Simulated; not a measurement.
1T (CdI2-type) SnSe2 was calculated with revPBE (plane waves, PAW).

Settings: plane-wave cutoff 520 eV, 12×12×6 k mesh (along the axes of the cell as run), Fermi–Dirac smearing 0.01 eV, scalar-relativistic PAW data made under PBE.

Computed at the level's own relaxed cell.

### Question
Estimate the direct gap at Γ, band gap and lattice constant a that the calculation returns.

### Answer

- direct gap at Γ = 1.50 eV
- band gap = 0.84 eV
- lattice constant a = 3.901 Å

Measured, for comparison: band gap 0.98 eV (temperature not stated, no zero-point or thermal correction, indirect, our sources range from 0.98 to 1.06; as tabulated in Gonzalez and Oleynik (2016), arXiv:1609.04381).

Note: revPBE has no dispersion term and hardly binds the layers, so the relaxed cell has them much too far apart (c = 8.94 Å, in a very shallow minimum). The gaps are those of this expanded cell, not of SnSe2 at its measured layer spacing.

Spin–orbit coupling is not included.

The computed numbers hold no vibrational or temperature effects.
